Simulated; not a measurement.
**SiNH3 (singlet): one geometry, many settings at distance Si1–H3 = 3.328 Å**

Aim: run SiNH3 (singlet) at one geometry under a spread of methods and options, and see what each costs and gives.

Method: the settings change from run to run; program: unnamed code, Gaussian basis.

27 further runs of the same task are left out: 2 for a known fault of the program, 17 that didn't finish, 8 set aside as unsound or not needed.

## Step 1: What is computed

The geometry derives from a PBE0/def2-TZVP stationary point (not a proven minimum). One bond is set to the value named and the two fragments are kept rigid.

5 atoms, charge 0, spin multiplicity 1.

Atoms are counted from 1 here; the program's logs count them from 0.

Bond lengths: Si1–N2 1.707 Å, N2–H4 1.008 Å, N2–H5 1.008 Å. Angles: Si1–N2–H4 126.3°, Si1–N2–H5 121.7°, H4–N2–H5 112.0°.

Geometry (Å):

```csv
atom,x (Å),y (Å),z (Å)
Si1,0.00000,-0.12080,0.61865
N2,0.00000,0.00973,-1.08337
H3,0.00000,3.17080,1.10949
H4,0.00000,0.86552,-1.61601
H5,0.00000,-0.80534,-1.67687
```

## Step 2: HF/cc-pVDZ

Contents of in.yaml:

```yaml
crystal:
  periodic: [false, false, false]
  atoms:
    - {symbol: Si, position_ang: [0.000000, -0.120804, 0.618655]}
    - {symbol: N, position_ang: [0.000000, 0.009726, -1.083375]}
    - {symbol: H, position_ang: [0.000000, 3.170801, 1.109491]}
    - {symbol: H, position_ang: [0.000000, 0.865518, -1.616006]}
    - {symbol: H, position_ang: [0.000000, -0.805345, -1.676867]}
basis:
  gaussian: {orbitals: cc-pVDZ}
magnetization: {spin_polarized: true, initial_magnetization: 0}
hamiltonian: {xc: hf}
output: {forces: true, orbitals: {seedname: orbitals}}
```

Started as:

```
$ dft run in.yaml --threads 1 --pin off --events-out ev --progress --plain --max-ram 2393MiB
```

Standard output:

```text
Functional definition: HF
  name "HF"
  cite "Fock, Z. Phys. 61, 126 (1930) doi:10.1007/BF01340294"
  parent pbe
  exchange = exact_x
  correlation = 0
451 factors; integrals over basis functions are off by at most 1.4e-3 eV
mean field evaluation 1: about -9383.6161 eV, gradient 2.0e1 eV
mean field evaluation 2: about -9383.6450 eV, gradient 2.0e1 eV
mean field evaluation 4: about -9386.6205 eV, gradient 1.7e0 eV
mean field evaluation 8: about -9386.6554 eV, gradient 1.2e-1 eV
mean field evaluation 16: about -9388.4622 eV, gradient 1.1e0 eV
mean field evaluation 32: about -9388.4744 eV, gradient 2.7e-3 eV
mean field evaluation 64: about -9387.8209 eV, gradient 2.9e0 eV
mean field evaluation 96: about -9386.6860 eV, gradient 1.2e1 eV
mean field -9388.47444683 eV, -345.0200721843 hartree, gradient 3.1e-5 eV, S^2 0.969319; 3 other end points of the search recorded, 0 dependent functions left out
the calculation of the forces begins
reference -9388.47444683 eV, -345.0200721843 hartree; 12, 12 occupied and 35, 35 virtual orbitals, 451 factors
Total energy: -9388.47444683 eV, -345.0200721843 hartree
Atom 0 at     0.000000    -0.120804     0.618655 Å, force    -0.000000     0.188311     0.362360 eV/Å
Atom 1 at     0.000000     0.009726    -1.083375 Å, force    -0.000000    -0.099150    -0.456887 eV/Å
Atom 2 at     0.000000     3.170801     1.109491 Å, force     0.000000    -0.129501    -0.018720 eV/Å
Atom 3 at     0.000000     0.865518    -1.616006 Å, force     0.000000    -0.190184     0.119575 eV/Å
Atom 4 at     0.000000    -0.805345    -1.676867 Å, force    -0.000000     0.230525    -0.006328 eV/Å
Dipole moment:    -0.000000    -0.042010    -0.456462 e Å
```

Run time: 0.93 s. Hardware: 1 thread of Arm Neoverse V1, shared host.

From the report: ⟨S²⟩ of the determinant 0.969 (pure singlet: 0.00). The determinant is far from a pure spin state, so its energy mixes those of several spin states (harmless only where they are near-degenerate, as at dissociation).

## Step 3: BCCD/def2-SVP

in.yaml: that of step 2 with these lines changed.

```diff
@@ -9,5 +9,6 @@
 basis:
-  gaussian: {orbitals: cc-pVDZ}
+  gaussian: {orbitals: def2-SVP}
 magnetization: {spin_polarized: true, initial_magnetization: 0}
-hamiltonian: {xc: hf}
-output: {forces: true, orbitals: {seedname: orbitals}}
+hamiltonian: {xc: {name: r2SCAN}}
+correlation: {method: bccd, electrons: outside_noble_gas, diis_vectors: 4}
+scf: {omitted_lower_state_checks: [cluster_reference]}
```

Launched as before.

Standard output:

```text
Functional definition: r2SCAN
  name "r2SCAN"
  cite "Furness, Kaplan, Ning, Perdew & Sun, J. Phys. Chem. Lett. 11, 8208 (2020) doi:10.1021/acs.jpclett.0c02405"
  cite "Furness, Kaplan, Ning, Perdew & Sun, J. Phys. Chem. Lett. 11, 9248 (2020) doi:10.1021/acs.jpclett.0c03077"
  parent r2scan
  parameter k0 = 0.174
  parameter k1 = 0.065
  parameter a1 = 4.9479
  exchange = r2scan_x(k0 = k0, k1 = k1, a1 = a1)
  correlation = r2scan_c
these checks for a lower state are left out or cut short: cluster_reference
468 factors; integrals over basis functions are off by at most 1.4e-3 eV
mean field evaluation 1: about -9397.6630 eV, gradient 4.0e1 eV
mean field evaluation 2: about -9397.6627 eV, gradient 4.0e1 eV
mean field evaluation 4: about -9401.4216 eV, gradient 1.5e1 eV
mean field evaluation 8: about -9405.9371 eV, gradient 7.5e0 eV
mean field evaluation 16: about -9407.0156 eV, gradient 1.3e-2 eV
mean field evaluation 32: about -9365.9702 eV, gradient 8.0e1 eV
mean field evaluation 64: about -9407.5008 eV, gradient 6.1e-1 eV
mean field -9407.50795146 eV, -345.7195405783 hartree, gradient 1.6e-6 eV, S^2 0.769196; 4 other end points of the search recorded, 0 dependent functions left out
6 core orbitals not correlated: weight in the atoms' cores, before any rotation towards them, 1.000 or more for the frozen orbitals, at most 0.000 for the correlated occupied ones
reference -9384.17555374 eV, -344.8620907773 hartree; 6, 6 occupied and 35, 35 virtual orbitals, 468 factors
second order -6.90790875 eV of doubles, -0.29574696 eV of singles
cycle   1  -7.35875796 eV  change   -1.5e-1 eV  update   8.3e-2
cycle   2  -7.56826314 eV  change   -2.1e-1 eV  update   3.5e-2
cycle   3  -7.66100379 eV  change   -9.3e-2 eV  update   1.8e-2
cycle   4  -7.66255089 eV  change   -1.5e-3 eV  update   8.5e-3
cycle   5  -7.65987934 eV  change    2.7e-3 eV  update   5.9e-3
cycle   6  -7.65867911 eV  change    1.2e-3 eV  update   4.7e-3
cycle   7  -7.66044847 eV  change   -1.8e-3 eV  update   4.4e-3
cycle   8  -7.66559360 eV  change   -5.1e-3 eV  update   4.0e-3
cycle   9  -7.67299404 eV  change   -7.4e-3 eV  update   3.2e-3
cycle  10  -7.67750643 eV  change   -4.5e-3 eV  update   2.4e-3
cycle  11  -7.67791017 eV  change   -4.0e-4 eV  update   1.6e-3
cycle  12  -7.67923389 eV  change   -1.3e-3 eV  update   7.2e-4
cycle  13  -7.67868898 eV  change    5.4e-4 eV  update   3.3e-4
cycle  14  -7.67875414 eV  change   -6.5e-5 eV  update   1.7e-4
cycle  15  -7.67877772 eV  change   -2.4e-5 eV  update   1.2e-4
cycle  16  -7.67886025 eV  change   -8.3e-5 eV  update   7.7e-5
cycle  17  -7.67900172 eV  change   -1.4e-4 eV  update   5.4e-5
cycle  18  -7.67901631 eV  change   -1.5e-5 eV  update   2.3e-5
cycle  19  -7.67903491 eV  change   -1.9e-5 eV  update   1.4e-5
cycle  20  -7.67902760 eV  change    7.3e-6 eV  update   6.8e-6
WARN: the results are in doubt because among natural orbitals the method converges to other amplitudes
Total energy: -9391.85458134 eV, -345.1442898364 hartree
In doubt: among natural orbitals the method converges to other amplitudes
Checks for a lower state left out: cluster_reference
```

Wall time 9.5 s (1 thread of Arm Neoverse V1, shared host).

From the report: ⟨S²⟩ of the determinant 0.769 (pure singlet: 0.00); correlation -7.6790 eV; largest double amplitude 0.17. The determinant is far from a pure spin state, so its energy mixes those of several spin states (harmless only where they are near-degenerate, as at dissociation). The program marks this result as in doubt; its last lines say why.

## Step 4: CCSDT on RHF/6-31G

in.yaml: that of step 3 with these lines changed.

```diff
@@ -9,6 +9,6 @@
 basis:
-  gaussian: {orbitals: def2-SVP}
-magnetization: {spin_polarized: true, initial_magnetization: 0}
-hamiltonian: {xc: {name: r2SCAN}}
-correlation: {method: bccd, electrons: outside_noble_gas, diis_vectors: 4}
+  gaussian: {orbitals: 6-31G}
+magnetization: {spin_polarized: false}
+hamiltonian: {pseudopotentials: {relativity: scalar}}
+correlation: {method: ccsdt, electrons: outside_noble_gas}
 scf: {omitted_lower_state_checks: [cluster_reference]}
```

The command is unchanged.

Standard output:

```text
Functional definition: HF
  name "HF"
  cite "Fock, Z. Phys. 61, 126 (1930) doi:10.1007/BF01340294"
  parent pbe
  exchange = exact_x
  correlation = 0
these checks for a lower state are left out or cut short: cluster_reference
624 factors; integrals over basis functions are off by at most 2.6e-7 eV
mean field evaluation 1: about -9397.6250 eV, gradient 2.7e1 eV
mean field evaluation 2: about -9397.6261 eV, gradient 2.7e1 eV
mean field evaluation 4: about -9400.4863 eV, gradient 1.9e0 eV
mean field evaluation 8: about -9400.5065 eV, gradient 3.8e-4 eV
mean field evaluation 16: about -9390.3774 eV, gradient 4.4e0 eV
mean field evaluation 32: about -9387.5680 eV, gradient 9.4e0 eV
mean field -9400.50652689 eV, -345.4622429712 hartree, gradient 2.4e-6 eV, S^2 0.000000; 3 other end points of the search recorded, 0 dependent functions left out; unrestricted orbitals would lower it
6 core orbitals not correlated: weight in the atoms' cores, before any rotation towards them, 1.000 or more for the frozen orbitals, at most 0.000 for the correlated occupied ones
reference -9400.50652689 eV, -345.4622429712 hartree; 6, 6 occupied and 16, 16 virtual orbitals, 624 factors
second order -5.02005772 eV of doubles, -0.00000000 eV of singles
cycle   1  -5.29515506 eV  change   -7.5e-1 eV  update   1.5e-1
cycle   2  -5.79968504 eV  change   -5.0e-1 eV  update   1.1e-1
cycle   3  -6.05318691 eV  change   -2.5e-1 eV  update   8.3e-2
cycle   4  -6.23370688 eV  change   -1.8e-1 eV  update   6.4e-2
cycle   5  -6.70665439 eV  change   -4.7e-1 eV  update   5.0e-2
cycle   6  -6.67287794 eV  change    3.4e-2 eV  update   1.2e-2
cycle   7  -6.65244576 eV  change    2.0e-2 eV  update   5.6e-3
cycle   8  -6.66799800 eV  change   -1.6e-2 eV  update   3.7e-3
cycle   9  -6.65662848 eV  change    1.1e-2 eV  update   1.9e-3
cycle  10  -6.66341012 eV  change   -6.8e-3 eV  update   9.6e-4
cycle  11  -6.66185044 eV  change    1.6e-3 eV  update   5.6e-4
cycle  12  -6.66174245 eV  change    1.1e-4 eV  update   1.1e-4
cycle  13  -6.66183927 eV  change   -9.7e-5 eV  update   5.7e-5
cycle  14  -6.66186688 eV  change   -2.8e-5 eV  update   2.0e-5
cycle  15  -6.66187628 eV  change   -9.4e-6 eV  update   8.2e-6
cycle  16  -6.66188419 eV  change   -7.9e-6 eV  update   3.3e-6
cycle  17  -6.66188620 eV  change   -2.0e-6 eV  update   1.3e-6
cycle  18  -6.66188651 eV  change   -3.1e-7 eV  update   6.1e-7
cycle  19  -6.66188612 eV  change    3.9e-7 eV  update   4.1e-7
cycle  20  -6.66188581 eV  change    3.1e-7 eV  update   2.9e-7
WARN: these amplitudes may be one of several solutions (largest doubles amplitude 0.61, level shift 2.25 eV)
Total energy: -9407.16841270 eV, -345.7070627591 hartree
Relativity: scalar
Checks for a lower state left out: cluster_reference
```

Run time: 1.8 s. Hardware: 1 thread of Arm Neoverse V1, shared host.

From the report: correlation -6.6619 eV; T1 0.070; largest double amplitude 0.61. The report flags that the cluster equations may have other roots.

## Step 5: CISD/cc-pVDZ

Contents of in.yaml:

```yaml
crystal:
  periodic: [false, false, false]
  atoms:
    - {symbol: Si, position_ang: [0.000000, -0.120804, 0.618655]}
    - {symbol: N, position_ang: [0.000000, 0.009726, -1.083375]}
    - {symbol: H, position_ang: [0.000000, 3.170801, 1.109491]}
    - {symbol: H, position_ang: [0.000000, 0.865518, -1.616006]}
    - {symbol: H, position_ang: [0.000000, -0.805345, -1.676867]}
basis:
  gaussian: {orbitals: cc-pVDZ}
correlation: {active_space: {ras: {orbitals: [12, 0, 35], electrons: 24, max_holes: 2, max_particles: 2}, fixed_orbitals: true}}
accuracy: high
scf: {lower_state_search: off}
```

The command is unchanged.

Standard output:

```text
Functional definition: HF
  name "HF"
  cite "Fock, Z. Phys. 61, 126 (1930) doi:10.1007/BF01340294"
  parent pbe
  exchange = exact_x
  correlation = 0
these checks for a lower state are left out or cut short: stability, starts, cluster_reference, orbital_swaps, neighbouring_geometries, increment
1007 factors; integrals over basis functions are off by at most 3.7e-9 eV
mean field evaluation 1: about -9383.6460 eV, gradient 2.9e1 eV
mean field evaluation 2: about -9383.6507 eV, gradient 2.9e1 eV
mean field evaluation 4: about -9386.6245 eV, gradient 2.4e0 eV
mean field evaluation 8: about -9386.6558 eV, gradient 3.7e-4 eV
mean field evaluation 16: about -9386.6558 eV, gradient 2.2e-8 eV
mean field -9386.65580685 eV, -344.9532383979 hartree, gradient 2.2e-8 eV, S^2 0.000000; 0 other end points of the search recorded, 0 dependent functions left out
reference -9386.65580685 eV, -344.9532383979 hartree; 12, 12 occupied and 35, 35 virtual orbitals, 1007 factors
state -9394.41774470 eV, -345.2384843528 hartree
Total energy: -9394.41774470 eV, -345.2384843528 hartree
Checks for a lower state left out: stability, starts, cluster_reference, orbital_swaps, neighbouring_geometries, increment
```

Wall time 7.5 s (1 thread of Arm Neoverse V1, shared host).

From the report: 137,681 determinants.

[end of part 1 of 2]
